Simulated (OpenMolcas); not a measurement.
**SF2 (sulfur difluoride) at RPBE/aug-cc-pVTZ**

Aim: a single-point energy of SF2 (sulfur difluoride). 

Program for the calculation: OpenMolcas 26.06.

2 further runs of the same task are left out: 2 set aside as unsound or not needed.

**Measured values to compare with.**

From NIST CCCBDB, for the gas: dipole moment 1.05 D.

The results are compared with them further down.

### 1 The structure to begin with

SF2 has 3 atoms, charge 0, and is taken as a singlet. As SMILES, `FSF`. Geometry: relaxed at PBE0-D4/def2-TZVP.

Bond lengths: F1–S2 1.590 Å, S2–F3 1.590 Å. Angles: F1–S2–F3 98.6°.

### 2 A single-point energy at RPBE/aug-cc-pVTZ

The input, job.inp:

```
* F2S Kohn-Sham DFT

&gateway
 baslib
 $CurrDir
 coord
 3
 angstrom
 F        0.440140       1.116450       0.365400
 S       -0.601990       0.126530      -0.315250
 F        0.161840      -1.242970      -0.050150
 basis
 aug-cc-pVTZ
 group
 NoSym

&seward
 gridinput
 Grid=Coarse
 End of Grid

&scf
 ksdft
 2
 1.0 GGA_X_RPBE
 1.0 GGA_C_PBE
 prorbitals
 1 1
```

The basis set aug-cc-pVTZ is read from a file made from the Basis Set Exchange's data (not shown).

Command:

```
$ export MOLCAS_MEM=1860
$ pymolcas job.inp > job.log
```

Standard output:

```text
--- Start Module: gateway ---

                                              &GATEWAY

                       available to each process: 1.9 GB of memory, 1 thread

 Basis Set     1 Label: F.AUG-CC-PVTZ
 Basis set is read from library:.
 basistype.tbl is not found

 Basis Set     2 Label: S.AUG-CC-PVTZ
 Basis set is read from library:.
 basistype.tbl is not found

 Basis Set     3 Label: F.AUG-CC-PVTZ
 Basis set is read from library:.
 basistype.tbl is not found

++    Symmetry information:
      ---------------------

                    Character Table for C1

                             E
                    a        1  x, y, xy, Rz, z, xz, Ry, yz, Rx, I
--

++    Basis set information:
      ----------------------

      Basis set label: F.AUG-CC-PVTZ.........

      Electronic valence basis set:
      ------------------
      Associated Effective Charge   9.000000 au
      Associated Actual Charge      9.000000 au
      Nuclear Model: Point charge

      Shell  nPrim  nBasis  Cartesian Spherical Contaminant
         s      11       5        X
         p       6       4        X
         d       3       3                 X
         f       2       2                 X

      Basis set label: S.AUG-CC-PVTZ.........

      Electronic valence basis set:
      ------------------
      Associated Effective Charge  16.000000 au
      Associated Actual Charge     16.000000 au
      Nuclear Model: Point charge

      Shell  nPrim  nBasis  Cartesian Spherical Contaminant
         s      16       6        X
         p      10       5        X
         d       3       3                 X
         f       2       2                 X

      Basis set label: F.AUG-CC-PVTZ.........

      Electronic valence basis set:
      ------------------
      Associated Effective Charge   9.000000 au
      Associated Actual Charge      9.000000 au
      Nuclear Model: Point charge

      Shell  nPrim  nBasis  Cartesian Spherical Contaminant
         s      11       5        X
         p       6       4        X
         d       3       3                 X
         f       2       2                 X
--

++    Molecular structure info:
      -------------------------

                    ************************************************
                    **** Cartesian Coordinates / bohr, angstrom ****
                    ************************************************

     Center  Label                x              y              z                     x              y              z
        1      F1               0.831744       2.109785       0.690506              0.440140       1.116450       0.365400
        2      S2              -1.137596       0.239107      -0.595736             -0.601990       0.126530      -0.315250
        3      F3               0.305833      -2.348873      -0.094770              0.161840      -1.242970      -0.050150

                    ***************************************
                    *    InterNuclear Distances / bohr    *
                    ***************************************

               1 F1            2 S2            3 F3
    1 F1       0.000000
    2 S2       3.005354        0.000000
    3 F3       4.557726        3.005345        0.000000

                    *******************************************
                    *    InterNuclear Distances / angstrom    *
                    *******************************************

               1 F1            2 S2            3 F3
    1 F1       0.000000
    2 S2       1.590365        0.000000
    3 F3       2.411845        1.590360        0.000000
--

            Nuclear Potential Energy            113.60114102 au

--- Stop Module: gateway /rc=_RC_ALL_IS_WELL_ ---

--- Start Module: seward ---

                                              &SEWARD

                       available to each process: 1.9 GB of memory, 1 thread

               SEWARD will generate:
                  Multipole Moment integrals up to order  2
                  Kinetic Energy integrals
                  Nuclear Attraction integrals (point charge)
                  One-Electron Hamiltonian integrals
                  Velocity integrals
                  Orbital angular momentum around ( -0.2109   0.0443  -0.1105 )
                  Velocity quadrupole around ( -0.2109   0.0443  -0.1105 )
                  Two-Electron Repulsion integrals

                   Integrals are discarded if absolute value <: 1.00E-14
                   Integral cutoff threshold is set to       <: 1.00E-16

            Nuclear Potential Energy            113.60114102 au

      Basis set specifications :
      Symmetry species         a
      Basis functions          142

--- Stop Module: seward /rc=_RC_ALL_IS_WELL_ ---
--- Module seward spent 10 seconds ---

--- Start Module: scf ---

                                                &SCF

                       available to each process: 1.9 GB of memory, 1 thread

 ###############################################################################
 ###     Minimized-density-differences option turned off!                    ###
 ###############################################################################
++    Input section:
      --------------

      Header of the integral files:

      Cartesian coordinates in angstrom:
      -----------------------------------------------------
      No.  Label        X            Y            Z
      -----------------------------------------------------
       1   F1         0.44014000   1.11645000   0.36540000
       2   S2        -0.60199000   0.12653000  -0.31525000
       3   F3         0.16184000  -1.24297000  -0.05015000
      -----------------------------------------------------
      Nuclear repulsion energy =  113.60114102
--

++    Orbital specifications:
      -----------------------

      Symmetry species               1
                                     a
      Frozen orbitals                0
      Occupied orbitals             17
      Secondary orbitals           125
      Deleted orbitals               0
      Total number of orbitals     142
      Number of basis functions    142
--

      Molecular charge                           0.000

      Numerical integration parameters
      --------------------------------
      Radial quadrature type:                         MHL
      Size of radial grid:                            35
      Lebedev angular grid:                           17
      Angular grid pruned with the crowding factor:  9.00E-01
                                 and fading factor:  3.00E+00
      Screening threshold for integral computation:   1.00E-11
      Radial quadrature accuracy:                     1.00E-25
      Maximum batch size:                             128
      AO values are stored on disk
      The same grid will be used for all iterations.

      DFT functional specifications
      -----------------------------
      Using Libxc version: 6.2.2
      Please cite the following reference:
      S. Lehtola, C. Steigemann, M. J.T. Oliveira, and M. A.L. Marques.,  SoftwareX 7, 1–5 (2018) doi:10.1016/j.softx.2017.11.002

      * Hammer, Hansen, and Norskov
        - B. Hammer, L. B. Hansen, and J. K. Nørskov.,  Phys. Rev. B 59, 7413 (1999) doi:10.1103/PhysRevB.59.7413
      * Perdew, Burke & Ernzerhof
        - J. P. Perdew, K. Burke, and M. Ernzerhof.,  Phys. Rev. Lett. 77, 3865 (1996) doi:10.1103/PhysRevLett.77.3865
        - J. P. Perdew, K. Burke, and M. Ernzerhof.,  Phys. Rev. Lett. 78, 1396 (1997) doi:10.1103/PhysRevLett.78.1396

++    Optimization specifications:
      ----------------------------

      SCF Algorithm: Conventional
      D(i)-D(i-1) density differences are used
      Number of density matrices in core                 5
      Maximum number of NDDO SCF iterations            400
      Maximum number of HF SCF iterations              400
      Threshold for SCF energy change             1.00E-09
      Threshold for density matrix                1.00E-04
      Threshold for Fock matrix                   1.50E-04
      Threshold for linear dependence             1.00E-09
      Threshold at which DIIS is turned on        1.50E-01
      Maximum depth in the DIIS procedure                5
      Maximum depth in the BFGS Hessian update          30
      Threshold at which QNR/C2DIIS is turned on  7.50E-02
      Threshold for Norm(delta) (QNR/C2DIIS)      1.00E-03
      All orbitals punched on: SCFORB
--

      Input vectors read from INPORB
      Orbital file label: *Guess orbitals

++ Convergence information
                                   [...]      iterations: Energy and convergence statistics

Iter     Tot. [...]      One-elec.       Two-elec.     Energy      Max Dij or  Max Fij      DNorm      TNorm      AccCon     Time
         Energy          Energy          Energy        Change      Delta Norm                                                in Sec.
   1  -597.481747841 -1099.009130871   387.926242010   0.00E+00    6.61E-01*   1.69E-01*    8.74E+00   2.28E+02   None         1.
   2  -596.619640010 -1098.421639207   388.200858176   8.62E-01*   1.22E-01*   1.08E-01*    4.31E+00   2.28E+02   EDIIS        1.
   3  -597.843992672 -1101.514537347   390.069403654  -1.22E+00*   1.14E-01*   3.79E-02*    1.75E+00   2.29E+02   c2DIIS       1.
   4  -597.838541732 -1097.864338729   386.424655977   5.45E-03*   8.27E-03*   1.45E-02*    8.83E-01   2.28E+02   c2DIIS       1.
   5  -597.863496578 -1100.318860345   388.854222746  -2.50E-02*   1.16E-02*   2.33E-03*    9.45E-02   2.29E+02   QNRc2DIIS    1.
   6  -597.863516225 -1099.922770191   388.458112945  -1.96E-05*   5.69E-03*   1.96E-03*    7.94E-02   2.29E+02   QNRc2DIIS    1.
   7  -597.863598349 -1100.115975817   388.651236447  -8.21E-05*   6.12E-04    2.31E-04*    3.76E-02   2.29E+02   QNRc2DIIS    1.
   8  -597.863599163 -1100.111340128   388.646599944  -8.14E-07*   1.93E-04    1.04E-04     3.08E-03   2.29E+02   QNRc2DIIS    1.
   9  -597.863599302 -1100.113127636   388.648387314  -1.38E-07*   3.68E-05    1.48E-05     1.04E-03   2.29E+02   QNRc2DIIS    1.
  10  -597.863599304 -1100.112817855   388.648077530  -2.66E-09*   1.29E-05    2.96E-06     2.13E-04   2.29E+02   QNRc2DIIS    1.
  11  -597.863599304 -1100.112804659   388.648064335   4.89E-11*   8.06E-06    4.94E-06     6.50E-05   2.29E+02   QNRc2DIIS    1.
  12  -597.863599304 -1100.112825075   388.648084750  -2.02E-10    1.08E-06    4.09E-07     4.13E-05   2.29E+02   QNRc2DIIS    1.

       Convergence after  12 Iterations
--

 *****************************************************************************************************************************
 *                                             SCF/KS-DFT Program, Final results                                             *
 *                                                       Final Results                                                       *
 *****************************************************************************************************************************

::    Total KS-DFT energy                            -597.8635993043
      One-electron energy                           -1100.1128250749
      Two-electron energy                             388.6480847499
      Nuclear repulsion energy                        113.6011410207
      Kinetic energy (interpolated)                   595.6896466196
      Virial theorem                                    1.0036494720
      Total spin, S(S+1)                                0.0000000000
      Total spin, S                                     0.0000000000
      Max non-diagonal density matrix element           0.0000007394
      Max non-diagonal Fock matrix element              0.0000001410

      All orbitals with orbital energies smaller than  E(LUMO)+0.5 are printed

++    Molecular orbitals:
      -------------------

      Title: RKS-DFT orbitals

      Molecular orbitals for symmetry species 1: a

          Orbital            1         2         3         4         5         6         7         8         9        10
          Energy          -88.2361  -24.3323  -24.3323   -7.8071   -5.8278   -5.8230   -5.8059   -1.1790   -1.1391   -0.6778
          Occ. No.          2.0000    2.0000    2.0000    2.0000    2.0000    2.0000    2.0000    2.0000    2.0000    2.0000

          Orbital           11        12        13        14        15        16        17        18        19        20
          Energy           -0.5217   -0.4729   -0.4514   -0.4036   -0.3954   -0.3875   -0.2117   -0.1026   -0.0686    0.0048
          Occ. No.          2.0000    2.0000    2.0000    2.0000    2.0000    2.0000    2.0000    0.0000    0.0000    0.0000

          Orbital           21        22        23        24        25        26        27        28        29        30
          Energy            0.0331    0.0421    0.0439    0.1092    0.1241    0.1270    0.1356    0.1370    0.2022    0.2044
          Occ. No.          0.0000    0.0000    0.0000    0.0000    0.0000    0.0000    0.0000    0.0000    0.0000    0.0000

          Orbital           31        32        33        34        35        36        37
          Energy            0.2143    0.2199    0.2419    0.2606    0.2648    0.2963    0.3889
          Occ. No.          0.0000    0.0000    0.0000    0.0000    0.0000    0.0000    0.0000

--

++    Molecular charges:
      ------------------

      Mulliken charges per centre and basis function type
      ---------------------------------------------------

                F1      S2      F3
      1s       4.0453  5.8462  4.0453
      2px      1.7148  3.0120  1.8056
      2pz      1.8528  3.6922  1.9238
      2py      1.7266  2.4805  1.5648
      3d2+     0.0061  0.0602  0.0073
      3d1+     0.0060  0.0227  0.0029
      3d0      0.0056  0.0312  0.0032
      3d1-     0.0055  0.0435  0.0082
      3d2-     0.0075  0.0528  0.0090
      4f3+     0.0006  0.0041  0.0006
      4f2+     0.0004  0.0005  0.0002
      4f1+     0.0004  0.0006  0.0002
      4f0      0.0003  0.0013  0.0003
      4f1-     0.0003  0.0009  0.0004
      4f2-     0.0006  0.0033  0.0004
      4f3-     0.0004  0.0014  0.0008
      Total    9.3732 15.2537  9.3732

      N-E     -0.3732  0.7463 -0.3732

      Total electronic charge=   34.000000

      Total            charge=   -0.000000
--

++    Molecular properties:
      ---------------------

      Charge (e):
                      =   -0.0000
      Dipole Moment (debye):
      Origin of the operator (angstrom)=   -0.1116    0.0235   -0.0585
                   X= -6.8697E-01               Y=  1.4437E-01               Z= -3.5975E-01           Total=  7.8879E-01
      Quadrupole Moment (debye*angstrom):
      Origin of the operator (angstrom)=   -0.1116    0.0235   -0.0585
                  XX= -2.2145E+01              XY= -2.0379E-01              XZ=  7.6792E-01              YY= -2.2700E+01
                  YZ= -1.2166E-02              ZZ= -2.3171E+01
      In traceless form (debye*angstrom)
                  XX=  7.9059E-01              XY= -3.0569E-01              XZ=  1.1519E+00              YY= -4.1737E-02
                  YZ= -1.8249E-02              ZZ= -7.4885E-01
--

--- Stop Module: scf /rc=_RC_ALL_IS_WELL_ ---
--- Module scf spent 16 seconds ---

.##################.
.# Happy landing! #.
.##################.

    Timing: Wall=27.62 User=22.10 System=5.51
```

It took 28 s on 1 thread of Arm Neoverse V1, shared host; peak memory 1.1 GiB.

### 3 What came out

Level: RPBE/aug-cc-pVTZ.

| quantity | value |
| --- | --- |
| total energy | -597.86360 Eh |
| dipole moment | 0.79 D |
| HOMO energy | -5.76 eV |
| LUMO energy | -2.79 eV |
| HOMO–LUMO gap | 2.97 eV |

What this shows: Mulliken charges run from -0.37 on F1 to +0.75 on S2; in a basis this large or diffuse they mean little. The measured dipole moment is 1.05 D (NIST CCCBDB); the computed value is 0.26 D (25 %) too low.
